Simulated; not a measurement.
fcc Cu, treated with PBE (plane waves, PAW).

Settings: plane-wave cutoff 520 eV, 30×30×30 k mesh, Fermi–Dirac smearing of the program's default width, no spin polarisation, scalar-relativistic PAW data made under PBE.

Computed at the level's own relaxed cell.

```xyz
1
Lattice="0.0000 1.8146 1.8146 1.8146 0.0000 1.8146 1.8146 1.8146 0.0000" Properties=species:S:1:pos:R:3 pbc="T T T"
Cu     0.0000     0.0000     0.0000
```

Q: Give the elastic tensor (Voigt notation, GPa, ions relaxed, in the Cartesian axes of the cell as printed).

A: 
```
  177.6   122.6   122.6     0.0     0.0     0.0
  122.6   177.6   122.6     0.0     0.0     0.0
  122.6   122.6   177.6     0.0     0.0     0.0
    0.0     0.0     0.0    80.6     0.0     0.0
    0.0     0.0     0.0     0.0    80.6     0.0
    0.0     0.0     0.0     0.0     0.0    80.6
```

Measured, for comparison: elastic constant C11 176 GPa, elastic constant C12 125 GPa, elastic constant C44 81.8 GPa (0 K, extrapolated to 0 K; zero-point effects included; as tabulated in Malica and Corso (2021), arXiv:2109.00459). The computed C11 is slightly above the measured value, C12 and C44 slightly below.

Static lattice: no zero-point or thermal effects.

The program is a code for electronic structure.
